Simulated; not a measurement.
**AlH2+ (triplet): PBE, r2SCAN, PBE0 over a scan of the distance Al1–H2, cc-pVQZ**

Aim: run AlH2+ (triplet) with these functionals over a scan of the distance Al1–H2, and hold them against the top wave-function level at the same points.

Method: cc-pVQZ, all electrons in the functionals; program: unnamed code, Gaussian basis.

The runs, in order: PBE, r2SCAN, PBE0, at 1.382 Å; 1.570 Å; 1.722 Å; 1.887 Å; 2.118 Å; 2.373 Å; 2.798 Å; 3.231 Å; 3.875 Å; 4.586 Å; 5.942 Å.

4 further runs of the same task are left out: 4 for a known fault of the program. Runs told in other sessions of the task aren't counted.

**1. The geometry**

The geometry derives from a PBE0/def2-TZVP stationary point (not a proven minimum). One bond is set to the value named and the two fragments are kept rigid.

3 atoms, charge 1, spin multiplicity 3.

Atoms are counted from 1 here; the program's logs count them from 0.

Bond lengths: Al1–H2 1.722 Å, Al1–H3 1.722 Å. Angles: H2–Al1–H3 63.0°.

No dispersion term is added.

The geometry shown and the zero of energy belong to the point 1.722 Å. The yardstick, FCI, and other wave-function levels (R restricted, U unrestricted, valence and pair active spaces) come from earlier runs.

**2. PBE, 1.382 Å**

in.yaml reads:

```yaml
crystal:
  periodic: [false, false, false]
  atoms:
    - {symbol: Al, position_ang: [0.000000, 0.006177, -0.092011]}
    - {symbol: H, position_ang: [0.000000, 0.728051, 1.086471]}
    - {symbol: H, position_ang: [0.000000, -0.893402, 1.376580]}
basis:
  gaussian: {orbitals: cc-pVQZ}
total_charge: 1
magnetization: {spin_polarized: true, initial_magnetization: 2}
hamiltonian: {xc: {name: PBE}}
output: {orbitals: {seedname: orbitals}}
```

Run with:

```
dft run in.yaml --threads 2 --pin off --events-out ev --progress --plain --max-ram 24576MiB --backend cuda --devices 0, --max-vram 18GiB
```

Log, shortened:

```text
Functional definition: PBE
  name "PBE"
  cite "Perdew, Burke & Ernzerhof, Phys. Rev. Lett. 77, 3865 (1996) doi:10.1103/PhysRevLett.77.3865"
  parent pbe
[...]
418 factors; their error is unknown
[...]
a density is far from that of the atoms, so the factors are made again for it
692 factors; integrals over basis functions are off by at most 9.0e-4 eV
[...]
mean field -6613.44117795 eV, -243.0394805383 hartree, gradient 1.2e-5 eV, S^2 2.003945; 0 other end points of the search recorded, 0 dependent functions left out
reference -6613.44122094 eV, -243.0394821181 hartree; 8, 6 occupied and 111, 113 virtual orbitals, 692 factors
Total energy: -6613.44122094 eV, -243.0394821181 hartree
```

Wall time 4 s (1 × H100 (card shared with other runs) with 2 threads of AMD EPYC 7R13, shared host); peak host memory 0.77 GiB.

From the report: ⟨S²⟩ of the determinant 2.004 (pure triplet: 2.00).

**3. PBE, 1.570 Å**

in.yaml reads:

```yaml
crystal:
  periodic: [false, false, false]
  atoms:
    - {symbol: Al, position_ang: [0.000000, 0.002764, -0.097584]}
    - {symbol: H, position_ang: [0.000000, 0.822838, 1.241213]}
    - {symbol: H, position_ang: [0.000000, -0.896815, 1.371007]}
basis:
  gaussian: {orbitals: cc-pVQZ}
total_charge: 1
magnetization: {spin_polarized: true, initial_magnetization: 2}
hamiltonian: {xc: {name: PBE}}
output: {orbitals: {seedname: orbitals}}
```

Same command.

Log, shortened:

```text
Functional definition: PBE
  name "PBE"
  cite "Perdew, Burke & Ernzerhof, Phys. Rev. Lett. 77, 3865 (1996) doi:10.1103/PhysRevLett.77.3865"
  parent pbe
[...]
418 factors; their error is unknown
[...]
a density is far from that of the atoms, so the factors are made again for it
688 factors; integrals over basis functions are off by at most 1.1e-3 eV
[...]
mean field -6613.99041961 eV, -243.0596647971 hartree, gradient 1.4e-5 eV, S^2 2.004971; 0 other end points of the search recorded, 0 dependent functions left out
reference -6613.99046285 eV, -243.0596663858 hartree; 8, 6 occupied and 111, 113 virtual orbitals, 688 factors
Total energy: -6613.99046285 eV, -243.0596663858 hartree
```

Wall time 2.5 s (1 × H100 (card shared with other runs) with 2 threads of AMD EPYC 7R13, shared host); peak host memory 0.77 GiB.

From the report: ⟨S²⟩ of the determinant 2.005 (pure triplet: 2.00).

**4. PBE, 1.722 Å**

in.yaml reads:

```yaml
crystal:
  periodic: [false, false, false]
  atoms:
    - {symbol: Al, position_ang: [0.000000, 0.000000, -0.102095]}
    - {symbol: H, position_ang: [0.000000, 0.899579, 1.366496]}
    - {symbol: H, position_ang: [0.000000, -0.899579, 1.366496]}
basis:
  gaussian: {orbitals: cc-pVQZ}
total_charge: 1
magnetization: {spin_polarized: true, initial_magnetization: 2}
hamiltonian: {xc: {name: PBE}}
output: {orbitals: {seedname: orbitals}}
```

Same command.

Log, shortened:

```text
Functional definition: PBE
  name "PBE"
  cite "Perdew, Burke & Ernzerhof, Phys. Rev. Lett. 77, 3865 (1996) doi:10.1103/PhysRevLett.77.3865"
  parent pbe
[...]
418 factors; their error is unknown
[...]
a density is far from that of the atoms, so the factors are made again for it
688 factors; integrals over basis functions are off by at most 1.1e-3 eV
[...]
mean field -6614.08776541 eV, -243.0632421891 hartree, gradient 1.1e-5 eV, S^2 2.006261; 0 other end points of the search recorded, 0 dependent functions left out
reference -6614.08780864 eV, -243.0632437778 hartree; 8, 6 occupied and 111, 113 virtual orbitals, 688 factors
Total energy: -6614.08780864 eV, -243.0632437778 hartree
```

Run time: 4.4 s. Hardware: 1 × H100 (card shared with other runs) with 2 threads of AMD EPYC 7R13, shared host; peak host memory 0.77 GiB.

From the report: ⟨S²⟩ of the determinant 2.006 (pure triplet: 2.00).

**5. PBE, 1.887 Å**

in.yaml reads:

```yaml
crystal:
  periodic: [false, false, false]
  atoms:
    - {symbol: Al, position_ang: [0.000000, -0.002992, -0.106980]}
    - {symbol: H, position_ang: [0.000000, 0.982664, 1.502135]}
    - {symbol: H, position_ang: [0.000000, -0.902571, 1.361611]}
basis:
  gaussian: {orbitals: cc-pVQZ}
total_charge: 1
magnetization: {spin_polarized: true, initial_magnetization: 2}
hamiltonian: {xc: {name: PBE}}
output: {orbitals: {seedname: orbitals}}
```

The command is unchanged.

Log, shortened:

```text
Functional definition: PBE
  name "PBE"
  cite "Perdew, Burke & Ernzerhof, Phys. Rev. Lett. 77, 3865 (1996) doi:10.1103/PhysRevLett.77.3865"
  parent pbe
[...]
418 factors; their error is unknown
[...]
a density is far from that of the atoms, so the factors are made again for it
685 factors; integrals over basis functions are off by at most 1.0e-3 eV
[...]
mean field -6614.04813206 eV, -243.0617856905 hartree, gradient 1.4e-5 eV, S^2 2.007882; 0 other end points of the search recorded, 0 dependent functions left out
reference -6614.04817544 eV, -243.0617872845 hartree; 8, 6 occupied and 111, 113 virtual orbitals, 685 factors
Total energy: -6614.04817544 eV, -243.0617872845 hartree
```

Wall time 2.3 s (1 × H100 (card shared with other runs) with 2 threads of AMD EPYC 7R13, shared host); peak host memory 0.77 GiB.

From the report: ⟨S²⟩ of the determinant 2.008 (pure triplet: 2.00).

From 1.722 Å: +0.040 eV.

**6. PBE, 2.118 Å**

in.yaml reads:

```yaml
crystal:
  periodic: [false, false, false]
  atoms:
    - {symbol: Al, position_ang: [0.000000, -0.007186, -0.113827]}
    - {symbol: H, position_ang: [0.000000, 1.099131, 1.692270]}
    - {symbol: H, position_ang: [0.000000, -0.906765, 1.354764]}
basis:
  gaussian: {orbitals: cc-pVQZ}
total_charge: 1
magnetization: {spin_polarized: true, initial_magnetization: 2}
hamiltonian: {xc: {name: PBE}}
output: {orbitals: {seedname: orbitals}}
```

Launched as before.

Log, shortened:

```text
Functional definition: PBE
  name "PBE"
  cite "Perdew, Burke & Ernzerhof, Phys. Rev. Lett. 77, 3865 (1996) doi:10.1103/PhysRevLett.77.3865"
  parent pbe
[...]
418 factors; their error is unknown
[...]
a density is far from that of the atoms, so the factors are made again for it
685 factors; integrals over basis functions are off by at most 9.8e-4 eV
mean field -6613.93140988 eV, -243.0574962292 hartree, gradient 1.2e-5 eV, S^2 2.009244; 0 other end points of the search recorded, 0 dependent functions left out
reference -6613.93145344 eV, -243.0574978301 hartree; 8, 6 occupied and 111, 113 virtual orbitals, 685 factors
Total energy: -6613.93145344 eV, -243.0574978301 hartree
```

Wall time 3.4 s (1 × H100 (card shared with other runs) with 2 threads of AMD EPYC 7R13, shared host); peak host memory 0.77 GiB.

From the report: ⟨S²⟩ of the determinant 2.009 (pure triplet: 2.00).

From 1.722 Å: +0.156 eV.

**7. PBE, 2.373 Å**

in.yaml reads:

```yaml
crystal:
  periodic: [false, false, false]
  atoms:
    - {symbol: Al, position_ang: [0.000000, -0.011816, -0.121385]}
    - {symbol: H, position_ang: [0.000000, 1.227698, 1.902160]}
    - {symbol: H, position_ang: [0.000000, -0.911395, 1.347206]}
basis:
  gaussian: {orbitals: cc-pVQZ}
total_charge: 1
magnetization: {spin_polarized: true, initial_magnetization: 2}
hamiltonian: {xc: {name: PBE}}
output: {orbitals: {seedname: orbitals}}
```

Launched as before.

Log, shortened:

```text
Functional definition: PBE
  name "PBE"
  cite "Perdew, Burke & Ernzerhof, Phys. Rev. Lett. 77, 3865 (1996) doi:10.1103/PhysRevLett.77.3865"
  parent pbe
[...]
418 factors; their error is unknown
[...]
a density is far from that of the atoms, so the factors are made again for it
687 factors; integrals over basis functions are off by at most 1.0e-3 eV
[...]
mean field -6613.82990229 eV, -243.0537658941 hartree, gradient 1.2e-5 eV, S^2 2.008866; 0 other end points of the search recorded, 0 dependent functions left out
reference -6613.82994635 eV, -243.0537675134 hartree; 8, 6 occupied and 111, 113 virtual orbitals, 687 factors
Total energy: -6613.82994635 eV, -243.0537675134 hartree
```

Run time: 2.6 s. Hardware: 1 × H100 (card shared with other runs) with 2 threads of AMD EPYC 7R13, shared host; peak host memory 0.77 GiB.

From the report: ⟨S²⟩ of the determinant 2.009 (pure triplet: 2.00).

From 1.722 Å: +0.258 eV.

**8. PBE, 2.798 Å**

in.yaml reads:

```yaml
crystal:
  periodic: [false, false, false]
  atoms:
    - {symbol: Al, position_ang: [0.000000, -0.019532, -0.133983]}
    - {symbol: H, position_ang: [0.000000, 1.441976, 2.251976]}
    - {symbol: H, position_ang: [0.000000, -0.919111, 1.334608]}
basis:
  gaussian: {orbitals: cc-pVQZ}
total_charge: 1
magnetization: {spin_polarized: true, initial_magnetization: 2}
hamiltonian: {xc: {name: PBE}}
output: {orbitals: {seedname: orbitals}}
```

Launched as before.

Log, shortened:

```text
Functional definition: PBE
  name "PBE"
  cite "Perdew, Burke & Ernzerhof, Phys. Rev. Lett. 77, 3865 (1996) doi:10.1103/PhysRevLett.77.3865"
  parent pbe
[...]
418 factors; their error is unknown
[...]
a density is far from that of the atoms, so the factors are made again for it
683 factors; integrals over basis functions are off by at most 8.3e-4 eV
[...]
mean field -6613.72976773 eV, -243.0500860171 hartree, gradient 2.1e-5 eV, S^2 2.007758; 0 other end points of the search recorded, 0 dependent functions left out
reference -6613.72981270 eV, -243.0500876696 hartree; 8, 6 occupied and 111, 113 virtual orbitals, 683 factors
Total energy: -6613.72981270 eV, -243.0500876696 hartree
```

Run time: 6 s. Hardware: 1 × H100 (card shared with other runs) with 2 threads of AMD EPYC 7R13, shared host; peak host memory 0.77 GiB.

From the report: ⟨S²⟩ of the determinant 2.008 (pure triplet: 2.00).

From 1.722 Å: +0.358 eV.

**9. PBE, 3.231 Å**

in.yaml reads:

```yaml
crystal:
  periodic: [false, false, false]
  atoms:
    - {symbol: Al, position_ang: [0.000000, -0.027394, -0.146817]}
    - {symbol: H, position_ang: [0.000000, 1.660288, 2.608376]}
    - {symbol: H, position_ang: [0.000000, -0.926973, 1.321774]}
basis:
  gaussian: {orbitals: cc-pVQZ}
total_charge: 1
magnetization: {spin_polarized: true, initial_magnetization: 2}
hamiltonian: {xc: {name: PBE}}
output: {orbitals: {seedname: orbitals}}
```

Same command.

Log, shortened:

```text
Functional definition: PBE
  name "PBE"
  cite "Perdew, Burke & Ernzerhof, Phys. Rev. Lett. 77, 3865 (1996) doi:10.1103/PhysRevLett.77.3865"
  parent pbe
[...]
418 factors; their error is unknown
[...]
a density is far from that of the atoms, so the factors are made again for it
683 factors; integrals over basis functions are off by at most 8.3e-4 eV
[...]
mean field -6613.66349218 eV, -243.0476504353 hartree, gradient 2.1e-5 eV, S^2 2.007583; 0 other end points of the search recorded, 0 dependent functions left out
reference -6613.66353960 eV, -243.0476521783 hartree; 8, 6 occupied and 111, 113 virtual orbitals, 683 factors
Total energy: -6613.66353960 eV, -243.0476521783 hartree
```

It took 7 s on 1 × H100 (card shared with other runs) with 2 threads of AMD EPYC 7R13, shared host; peak host memory 0.77 GiB.

From the report: ⟨S²⟩ of the determinant 2.008 (pure triplet: 2.00).

From 1.722 Å: +0.424 eV.

**10. PBE, 3.875 Å**

in.yaml reads:

```yaml
crystal:
  periodic: [false, false, false]
  atoms:
    - {symbol: Al, position_ang: [0.000000, -0.039087, -0.165906]}
    - {symbol: H, position_ang: [0.000000, 1.984982, 3.138450]}
    - {symbol: H, position_ang: [0.000000, -0.938666, 1.302685]}
basis:
  gaussian: {orbitals: cc-pVQZ}
total_charge: 1
magnetization: {spin_polarized: true, initial_magnetization: 2}
hamiltonian: {xc: {name: PBE}}
output: {orbitals: {seedname: orbitals}}
```

Launched as before.

Log, shortened:

```text
Functional definition: PBE
  name "PBE"
  cite "Perdew, Burke & Ernzerhof, Phys. Rev. Lett. 77, 3865 (1996) doi:10.1103/PhysRevLett.77.3865"
  parent pbe
[...]
418 factors; their error is unknown
[...]
a density is far from that of the atoms, so the factors are made again for it
683 factors; integrals over basis functions are off by at most 8.3e-4 eV
[...]
mean field -6613.60520966 eV, -243.0455085924 hartree, gradient 1.4e-5 eV, S^2 2.007703; 0 other end points of the search recorded, 0 dependent functions left out
reference -6613.60526103 eV, -243.0455104803 hartree; 8, 6 occupied and 111, 113 virtual orbitals, 683 factors
Total energy: -6613.60526103 eV, -243.0455104803 hartree
```

Wall time 8.5 s (1 × H100 (card shared with other runs) with 2 threads of AMD EPYC 7R13, shared host); peak host memory 0.76 GiB.

From the report: ⟨S²⟩ of the determinant 2.008 (pure triplet: 2.00).

From 1.722 Å: +0.483 eV.

**11. PBE, 4.586 Å**

in.yaml reads:

```yaml
crystal:
  periodic: [false, false, false]
  atoms:
    - {symbol: Al, position_ang: [0.000000, -0.051996, -0.186981]}
    - {symbol: H, position_ang: [0.000000, 2.343457, 3.723672]}
    - {symbol: H, position_ang: [0.000000, -0.951575, 1.281610]}
basis:
  gaussian: {orbitals: cc-pVQZ}
total_charge: 1
magnetization: {spin_polarized: true, initial_magnetization: 2}
hamiltonian: {xc: {name: PBE}}
output: {orbitals: {seedname: orbitals}}
```

Launched as before.

Log, shortened:

```text
Functional definition: PBE
  name "PBE"
  cite "Perdew, Burke & Ernzerhof, Phys. Rev. Lett. 77, 3865 (1996) doi:10.1103/PhysRevLett.77.3865"
  parent pbe
[...]
418 factors; their error is unknown
[...]
a density is far from that of the atoms, so the factors are made again for it
683 factors; integrals over basis functions are off by at most 8.3e-4 eV
mean field -6613.57503455 eV, -243.0443996777 hartree, gradient 6.0e-6 eV, S^2 2.007782; 0 other end points of the search recorded, 0 dependent functions left out
reference -6613.57508865 eV, -243.0444016658 hartree; 8, 6 occupied and 111, 113 virtual orbitals, 683 factors
Total energy: -6613.57508865 eV, -243.0444016658 hartree
```

Run time: 4.7 s. Hardware: 1 × H100 (card shared with other runs) with 2 threads of AMD EPYC 7R13, shared host; peak host memory 0.77 GiB.

From the report: ⟨S²⟩ of the determinant 2.008 (pure triplet: 2.00).

From 1.722 Å: +0.513 eV.

**12. PBE, 5.942 Å**

in.yaml reads:

```yaml
crystal:
  periodic: [false, false, false]
  atoms:
    - {symbol: Al, position_ang: [0.000000, -0.076616, -0.227174]}
    - {symbol: H, position_ang: [0.000000, 3.027130, 4.839790]}
    - {symbol: H, position_ang: [0.000000, -0.976195, 1.241417]}
basis:
  gaussian: {orbitals: cc-pVQZ}
total_charge: 1
magnetization: {spin_polarized: true, initial_magnetization: 2}
hamiltonian: {xc: {name: PBE}}
output: {orbitals: {seedname: orbitals}}
```

Same command.

Log, shortened:

```text
Functional definition: PBE
  name "PBE"
  cite "Perdew, Burke & Ernzerhof, Phys. Rev. Lett. 77, 3865 (1996) doi:10.1103/PhysRevLett.77.3865"
  parent pbe
[...]
418 factors; their error is unknown
[...]
a density is far from that of the atoms, so the factors are made again for it
683 factors; integrals over basis functions are off by at most 8.3e-4 eV
mean field -6613.55658563 eV, -243.0437216921 hartree, gradient 1.7e-5 eV, S^2 2.007834; 0 other end points of the search recorded, 0 dependent functions left out
reference -6613.55664409 eV, -243.0437238405 hartree; 8, 6 occupied and 111, 113 virtual orbitals, 683 factors
Total energy: -6613.55664409 eV, -243.0437238405 hartree
```

Wall time 3.6 s (1 × H100 (card shared with other runs) with 2 threads of AMD EPYC 7R13, shared host); peak host memory 0.76 GiB.

From the report: ⟨S²⟩ of the determinant 2.008 (pure triplet: 2.00).

From 1.722 Å: +0.531 eV.

**13. r2SCAN, 1.382 Å**

in.yaml reads:

```yaml
crystal:
  periodic: [false, false, false]
  atoms:
    - {symbol: Al, position_ang: [0.000000, 0.006177, -0.092011]}
    - {symbol: H, position_ang: [0.000000, 0.728051, 1.086471]}
    - {symbol: H, position_ang: [0.000000, -0.893402, 1.376580]}
basis:
  gaussian: {orbitals: cc-pVQZ}
total_charge: 1
magnetization: {spin_polarized: true, initial_magnetization: 2}
hamiltonian: {xc: {name: r2SCAN}}
```

Launched as before.

Log, shortened:

```text
Functional definition: r2SCAN
  name "r2SCAN"
  cite "Furness, Kaplan, Ning, Perdew & Sun, J. Phys. Chem. Lett. 11, 8208 (2020) doi:10.1021/acs.jpclett.0c02405"
  cite "Furness, Kaplan, Ning, Perdew & Sun, J. Phys. Chem. Lett. 11, 9248 (2020) doi:10.1021/acs.jpclett.0c03077"
  parent r2scan
[...]
418 factors; their error is unknown
[...]
mean field -6616.59433557 eV, -243.1553569433 hartree, gradient 3.0e-5 eV, S^2 2.008407; 0 other end points of the search recorded, 0 dependent functions left out
reference -6616.59434993 eV, -243.1553574711 hartree; 8, 6 occupied and 111, 113 virtual orbitals, 418 factors
Total energy: -6616.59434993 eV, -243.1553574711 hartree
```

Run time: 4.2 s. Hardware: 1 × H100 (card shared with other runs) with 2 threads of AMD EPYC 7R13, shared host; peak host memory 0.78 GiB.

From the report: ⟨S²⟩ of the determinant 2.008 (pure triplet: 2.00).

**14. r2SCAN, 1.570 Å**

in.yaml reads:

```yaml
crystal:
  periodic: [false, false, false]
  atoms:
    - {symbol: Al, position_ang: [0.000000, 0.002764, -0.097584]}
    - {symbol: H, position_ang: [0.000000, 0.822838, 1.241213]}
    - {symbol: H, position_ang: [0.000000, -0.896815, 1.371007]}
basis:
  gaussian: {orbitals: cc-pVQZ}
total_charge: 1
magnetization: {spin_polarized: true, initial_magnetization: 2}
hamiltonian: {xc: {name: r2SCAN}}
output: {forces: true}
```

Launched as before.

Log:

```text
Functional definition: r2SCAN
  name "r2SCAN"
  cite "Furness, Kaplan, Ning, Perdew & Sun, J. Phys. Chem. Lett. 11, 8208 (2020) doi:10.1021/acs.jpclett.0c02405"
  cite "Furness, Kaplan, Ning, Perdew & Sun, J. Phys. Chem. Lett. 11, 9248 (2020) doi:10.1021/acs.jpclett.0c03077"
  parent r2scan
  parameter k0 = 0.174
  parameter k1 = 0.065
  parameter a1 = 4.9479
  exchange = r2scan_x(k0 = k0, k1 = k1, a1 = a1)
  correlation = r2scan_c
418 factors; their error is unknown
mean field evaluation 1: about -6616.1221 eV, gradient 1.0e1 eV
mean field evaluation 2: about -6616.6358 eV, gradient 6.9e0 eV
mean field evaluation 4: about -6617.1441 eV, gradient 2.8e-1 eV
mean field evaluation 8: about -6617.1226 eV, gradient 1.2e-2 eV
mean field -6617.12257641 eV, -243.1747694363 hartree, gradient 5.9e-5 eV, S^2 2.010996; 0 other end points of the search recorded, 0 dependent functions left out
the calculation of the forces begins
reference -6617.12259094 eV, -243.1747699702 hartree; 8, 6 occupied and 111, 113 virtual orbitals, 418 factors
Total energy: -6617.12259094 eV, -243.1747699702 hartree
Atom 0 at     0.000000     0.002764    -0.097584 Å, force     0.000000    -0.544376    -1.312346 eV/Å
Atom 1 at     0.000000     0.822838     1.241213 Å, force    -0.000000     0.598991     1.106199 eV/Å
Atom 2 at     0.000000    -0.896815     1.371007 Å, force    -0.000000    -0.054615     0.206147 eV/Å
Dipole moment:     0.000000    -0.026937    -0.050917 e Å
```

Wall time 3.8 s (1 × H100 (card shared with other runs) with 2 threads of AMD EPYC 7R13, shared host); peak host memory 0.78 GiB.

From the report: ⟨S²⟩ of the determinant 2.011 (pure triplet: 2.00).

**15. r2SCAN, 1.722 Å**

in.yaml reads:

```yaml
crystal:
  periodic: [false, false, false]
  atoms:
    - {symbol: Al, position_ang: [0.000000, 0.000000, -0.102095]}
    - {symbol: H, position_ang: [0.000000, 0.899579, 1.366496]}
    - {symbol: H, position_ang: [0.000000, -0.899579, 1.366496]}
basis:
  gaussian: {orbitals: cc-pVQZ}
total_charge: 1
magnetization: {spin_polarized: true, initial_magnetization: 2}
hamiltonian: {xc: {name: r2SCAN}}
```

The command is unchanged.

Log, shortened:

```text
Functional definition: r2SCAN
  name "r2SCAN"
  cite "Furness, Kaplan, Ning, Perdew & Sun, J. Phys. Chem. Lett. 11, 8208 (2020) doi:10.1021/acs.jpclett.0c02405"
  cite "Furness, Kaplan, Ning, Perdew & Sun, J. Phys. Chem. Lett. 11, 9248 (2020) doi:10.1021/acs.jpclett.0c03077"
  parent r2scan
[...]
418 factors; their error is unknown
[...]
mean field -6617.20380162 eV, -243.1777544076 hartree, gradient 1.0e-5 eV, S^2 2.013987; 0 other end points of the search recorded, 0 dependent functions left out
reference -6617.20381638 eV, -243.1777549500 hartree; 8, 6 occupied and 111, 113 virtual orbitals, 418 factors
Total energy: -6617.20381638 eV, -243.1777549500 hartree
```

It took 3.2 s on 1 × H100 (card shared with other runs) with 2 threads of AMD EPYC 7R13, shared host; peak host memory 0.78 GiB.

From the report: ⟨S²⟩ of the determinant 2.014 (pure triplet: 2.00).

[end of part 1 of 3]
